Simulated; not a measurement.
# BH₂− (singlet): wave-function methods side by side at distance B1–H2 = 0.995 Å, 6-31++G**

How much of the correlation energy of BH₂− (singlet) does each wave-function method recover here?

Program: an electronic-structure code, Gaussian basis. Level of theory: 6-31++G**, core rule «outside noble gas», up to 1 orbitals frozen. These are calculated values, not measurements.

Plan: UHF; CCSD(T) on RHF; CCSD(T) on UHF; BCCD(T) on RHF; CISD; CCSDT(Q) on RHF; CCSDT(Q) on UHF; CCSDTQ on RHF; CASSCF and MRCISD+Q, 2 electrons in 2 orbitals; CASSCF and NEVPT2, 2 electrons in 2 orbitals; Full CI.

16 further runs of the same task are left out: 2 for a known fault of the program, 13 that didn't finish, 1 set aside as unsound or not needed.

## 1. The geometry

The geometry derives from a PBE0/def2-TZVPD stationary point (not a proven minimum). One bond is set to the value named and the two fragments are kept rigid.

3 atoms, charge -1, spin multiplicity 1.

Atoms are counted from 1 here; the program's logs count them from 0.

Bond lengths: B1–H2 0.995 Å, B1–H3 1.247 Å. Angles: H2–B1–H3 102.0°.

In the tables R marks a restricted determinant and U an unrestricted one; 'pair' is the active space of 2 electrons in 2 orbitals; energies count from the table's Hartree-Fock row.

## 2. UHF

File in.yaml:

```yaml
crystal:
  periodic: [false, false, false]
  atoms:
    - {symbol: B, position_ang: [0.000000, -0.110898, -0.015395]}
    - {symbol: H, position_ang: [0.000000, 0.515391, -0.788561]}
    - {symbol: H, position_ang: [0.000000, 0.674084, 0.953681]}
basis:
  gaussian: {orbitals: "6-31++G**"}
total_charge: -1
magnetization: {spin_polarized: true, initial_magnetization: 0}
hamiltonian: {xc: hf}
output: {orbitals: {seedname: orbitals}}
```

Launch:

```bash
> dft run in.yaml --threads 1 --pin off --events-out ev --progress --plain --max-ram 2393MiB
```

Output:

```text
Functional definition: HF
  name "HF"
  cite "Fock, Z. Phys. 61, 126 (1930) doi:10.1007/BF01340294"
  parent pbe
  exchange = exact_x
  correlation = 0
349 factors; their error is unknown
mean field evaluation 1: about -697.8747 eV, gradient 8.5e0 eV
mean field evaluation 2: about -698.6512 eV, gradient 2.8e0 eV
mean field evaluation 4: about -698.7793 eV, gradient 3.2e-1 eV
mean field evaluation 8: about -698.7887 eV, gradient 9.0e-2 eV
mean field evaluation 16: about -698.9977 eV, gradient 1.1e0 eV
mean field evaluation 32: about -698.7888 eV, gradient 4.9e-5 eV
mean field evaluation 64: about -695.6138 eV, gradient 3.3e0 eV
mean field evaluation 96: about -698.5690 eV, gradient 1.6e0 eV
mean field evaluation 128: about -698.7888 eV, gradient 7.1e-4 eV
mean field -699.03910335 eV, -25.6892132223 hartree, gradient 1.1e-5 eV, S^2 0.671173; 6 other end points of the search recorded, 0 dependent functions left out
reference -699.03910335 eV, -25.6892132223 hartree; 4, 4 occupied and 27, 27 virtual orbitals, 349 factors
Total energy: -699.03910335 eV, -25.6892132223 hartree
```

It took 0.24 s on 1 thread of Arm Neoverse V1, shared host.

From the report: ⟨S²⟩ of the determinant 0.671 (pure singlet: 0.00). The determinant is far from a pure spin state, so its energy mixes those of several spin states (harmless only where they are near-degenerate, as at dissociation).

The unrestricted solution breaks the spin symmetry, so the restricted determinant is unstable here.

## 3. CCSD(T) on RHF

in.yaml: that of step 2 with these lines changed.

```diff
@@ -9,4 +9,4 @@
 total_charge: -1
-magnetization: {spin_polarized: true, initial_magnetization: 0}
-hamiltonian: {xc: hf}
-output: {orbitals: {seedname: orbitals}}
+magnetization: {spin_polarized: false}
+correlation: {method: ccsd_t, electrons: outside_noble_gas}
+output: {forces: true}
```

Same command.

Output, shortened:

```text
Functional definition: HF
  name "HF"
  cite "Fock, Z. Phys. 61, 126 (1930) doi:10.1007/BF01340294"
  parent pbe
[...]
277 factors; integrals over basis functions are off by at most 9.8e-4 eV
[...]
mean field -698.78884831 eV, -25.6800165194 hartree, gradient 6.7e-7 eV, S^2 0.000000; 3 other end points of the search recorded, 0 dependent functions left out; unrestricted orbitals would lower it
determinant -698.78884831 eV, -25.6800165194 hartree, with singles and doubles -702.02846925 eV, -25.7990703930 hartree
determinant -695.77837318 eV, -25.5693835989 hartree, with singles and doubles -699.01213701 eV, -25.6882222278 hartree
1 core orbitals not correlated: weight in the atoms' cores, before any rotation towards them, 1.000 or more for the frozen orbitals, at most 0.000 for the correlated occupied ones
reference -698.78884831 eV, -25.6800165194 hartree; 3, 3 occupied and 27, 27 virtual orbitals, 277 factors
second order -2.60482751 eV of doubles, -0.00000000 eV of singles
cycle   1  -3.20972533 eV  change   -1.5e-1 eV  update   2.1e-2
[...]
cycle  12  -3.22117172 eV  change    1.8e-7 eV  update   1.1e-6
perturbative correction -0.08545133 eV, -0.0031402784 hartree
[...]
Total energy: -702.09547135 eV, -25.8015326749 hartree
Atom 0 at     0.000000    -0.110898    -0.015395 Å, force     0.000000    -4.896323     7.038418 eV/Å
Atom 1 at     0.000000     0.515391    -0.788561 Å, force    -0.000000     5.239325    -7.194825 eV/Å
Atom 2 at     0.000000     0.674084     0.953681 Å, force    -0.000000    -0.343002     0.156407 eV/Å
Dipole moment:    -0.000000     1.047934    -0.077045 e Å
```

Wall time 0.54 s (1 thread of Arm Neoverse V1, shared host).

From the report: correlation -3.3066 eV; T1 0.013; largest double amplitude 0.14.

## 4. CCSD(T) on UHF

in.yaml: that of step 3 with these lines changed.

```diff
@@ -9,3 +9,3 @@
 total_charge: -1
-magnetization: {spin_polarized: false}
+magnetization: {spin_polarized: true, initial_magnetization: 0}
 correlation: {method: ccsd_t, electrons: outside_noble_gas}
```

Launched as before.

Output, shortened:

```text
Functional definition: HF
  name "HF"
  cite "Fock, Z. Phys. 61, 126 (1930) doi:10.1007/BF01340294"
  parent pbe
[...]
277 factors; integrals over basis functions are off by at most 9.8e-4 eV
[...]
mean field -699.03914071 eV, -25.6892145955 hartree, gradient 1.7e-6 eV, S^2 0.671178; 25 other end points of the search recorded, 0 dependent functions left out
determinant -699.03914071 eV, -25.6892145955 hartree, with singles and doubles -701.99821296 eV, -25.7979584947 hartree
determinant -698.64662890 eV, -25.6747900524 hartree, with singles and doubles -701.57643656 eV, -25.7824584981 hartree
determinant -697.86978674 eV, -25.6462416297 hartree, with singles and doubles -700.29566129 eV, -25.7353908750 hartree
determinant -697.31231568 eV, -25.6257549459 hartree, with singles and doubles -699.70657247 eV, -25.7137422601 hartree
[...]
determinant -698.78884831 eV, -25.6800165194 hartree, with singles and doubles -702.01002531 eV, -25.7983925908 hartree
1 core orbitals not correlated: weight in the atoms' cores, before any rotation towards them, 1.000 or more for the frozen orbitals, at most 0.000 for the correlated occupied ones
reference -699.03914071 eV, -25.6892145955 hartree; 3, 3 occupied and 27, 27 virtual orbitals, 277 factors
second order -2.38937050 eV of doubles, -0.00000000 eV of singles
cycle   1  -2.97433795 eV  change   -5.2e-7 eV  update   2.0e-6
[...]
cycle   5  -2.97433842 eV  change   -8.5e-8 eV  update   1.6e-7
perturbative correction -0.07284405 eV, -0.0026769696 hartree
[...]
Total energy: -702.08632319 eV, -25.8011964859 hartree
Atom 0 at     0.000000    -0.110898    -0.015395 Å, force    -0.000000    -4.728263     7.053654 eV/Å
Atom 1 at     0.000000     0.515391    -0.788561 Å, force     0.000000     5.148921    -7.236434 eV/Å
Atom 2 at     0.000000     0.674084     0.953681 Å, force     0.000000    -0.420658     0.182780 eV/Å
Dipole moment:     0.000000     0.976084    -0.077211 e Å
```

Wall time 3.3 s (1 thread of Arm Neoverse V1, shared host).

From the report: ⟨S²⟩ of the determinant 0.671 (pure singlet: 0.00); correlation -3.0472 eV; T1 0.074; largest double amplitude 0.07. The determinant is far from a pure spin state, so its energy mixes those of several spin states (harmless only where they are near-degenerate, as at dissociation).

## 5. BCCD(T) on RHF

in.yaml: that of step 4 with these lines changed.

```diff
@@ -9,4 +9,3 @@
 total_charge: -1
-magnetization: {spin_polarized: true, initial_magnetization: 0}
-correlation: {method: ccsd_t, electrons: outside_noble_gas}
-output: {forces: true}
+magnetization: {spin_polarized: false}
+correlation: {method: bccd_t, electrons: outside_noble_gas}
```

Launched as before.

Output, shortened:

```text
Functional definition: HF
  name "HF"
  cite "Fock, Z. Phys. 61, 126 (1930) doi:10.1007/BF01340294"
  parent pbe
[...]
277 factors; integrals over basis functions are off by at most 9.8e-4 eV
[...]
mean field -698.78884831 eV, -25.6800165194 hartree, gradient 6.7e-7 eV, S^2 0.000000; 3 other end points of the search recorded, 0 dependent functions left out; unrestricted orbitals would lower it
determinant -698.78884831 eV, -25.6800165194 hartree, with singles and doubles -702.02846925 eV, -25.7990703930 hartree
determinant -695.77837318 eV, -25.5693835989 hartree, with singles and doubles -699.01213701 eV, -25.6882222278 hartree
1 core orbitals not correlated: weight in the atoms' cores, before any rotation towards them, 1.000 or more for the frozen orbitals, at most 0.000 for the correlated occupied ones
reference -698.78884831 eV, -25.6800165194 hartree; 3, 3 occupied and 27, 27 virtual orbitals, 277 factors
second order -2.60482751 eV of doubles, -0.00000000 eV of singles
cycle   1  -3.20857178 eV  change   -1.5e-1 eV  update   2.1e-2
[...]
cycle  10  -3.21712574 eV  change   -5.1e-6 eV  update   5.4e-6
perturbative correction -0.08941815 eV, -0.0032860563 hartree
Total energy: -702.09539220 eV, -25.8015297661 hartree
```

Wall time 0.36 s (1 thread of Arm Neoverse V1, shared host).

From the report: correlation -3.3065 eV; largest double amplitude 0.14.

## 6. CISD

in.yaml: that of step 5 with these lines changed.

```diff
@@ -9,3 +9,2 @@
 total_charge: -1
-magnetization: {spin_polarized: false}
-correlation: {method: bccd_t, electrons: outside_noble_gas}
+correlation: {active_space: {ras: {orbitals: [3, 0, 27], electrons: 6, max_holes: 2, max_particles: 2}, fixed_orbitals: true}}
```

The command is unchanged.

Output:

```text
Functional definition: HF
  name "HF"
  cite "Fock, Z. Phys. 61, 126 (1930) doi:10.1007/BF01340294"
  parent pbe
  exchange = exact_x
  correlation = 0
277 factors; integrals over basis functions are off by at most 9.8e-4 eV
mean field evaluation 1: about -697.8815 eV, gradient 1.2e1 eV
mean field evaluation 2: about -697.8796 eV, gradient 1.2e1 eV
mean field evaluation 4: about -698.7547 eV, gradient 1.4e0 eV
mean field evaluation 8: about -698.7889 eV, gradient 6.6e-3 eV
mean field evaluation 16: about -695.7811 eV, gradient 1.7e-1 eV
mean field evaluation 32: about -695.7784 eV, gradient 1.2e-3 eV
mean field -698.78884831 eV, -25.6800165194 hartree, gradient 6.7e-7 eV, S^2 0.000000; 3 other end points of the search recorded, 0 dependent functions left out
reference -698.78884831 eV, -25.6800165194 hartree; 4, 4 occupied and 27, 27 virtual orbitals, 277 factors
state -701.86879666 eV, -25.7932025335 hartree
Total energy: -701.86879666 eV, -25.7932025335 hartree
```

Run time: 0.39 s. Hardware: 1 thread of Arm Neoverse V1, shared host.

From the report: 5,428 determinants.

## 7. CCSDT(Q) on RHF

in.yaml: that of step 6 with these lines changed.

```diff
@@ -9,2 +9,3 @@
 total_charge: -1
-correlation: {active_space: {ras: {orbitals: [3, 0, 27], electrons: 6, max_holes: 2, max_particles: 2}, fixed_orbitals: true}}
+magnetization: {spin_polarized: false}
+correlation: {method: ccsdt_q, electrons: outside_noble_gas}
```

Same command.

Output, shortened:

```text
Functional definition: HF
  name "HF"
  cite "Fock, Z. Phys. 61, 126 (1930) doi:10.1007/BF01340294"
  parent pbe
[...]
504 factors; integrals over basis functions are off by at most 1.7e-7 eV
[...]
a density is far from that of the atoms, so the factors are made again for it
536 factors; integrals over basis functions are off by at most 1.7e-7 eV
[...]
mean field -698.78884890 eV, -25.6800165411 hartree, gradient 7.2e-7 eV, S^2 0.000000; 4 other end points of the search recorded, 0 dependent functions left out; unrestricted orbitals would lower it
determinant -698.78884890 eV, -25.6800165411 hartree, with singles and doubles -702.02848076 eV, -25.7990708160 hartree
determinant -695.77837540 eV, -25.5693836803 hartree, with singles and doubles -699.01212288 eV, -25.6882217083 hartree
1 core orbitals not correlated: weight in the atoms' cores, before any rotation towards them, 1.000 or more for the frozen orbitals, at most 0.000 for the correlated occupied ones
reference -698.78884890 eV, -25.6800165411 hartree; 3, 3 occupied and 27, 27 virtual orbitals, 536 factors
second order -2.60485962 eV of doubles, -0.00000000 eV of singles
cycle   1  -3.02129123 eV  change   -4.2e-1 eV  update   6.5e-2
[...]
cycle  16  -3.32590498 eV  change    6.3e-7 eV  update   5.6e-7
perturbative correction -0.00384869 eV, -0.0001414369 hartree
Total energy: -702.11860258 eV, -25.8023827316 hartree
```

Wall time 1.3 s (1 thread of Arm Neoverse V1, shared host).

From the report: correlation -3.3298 eV; T1 0.014; largest double amplitude 0.15.

[end of part 1 of 2]
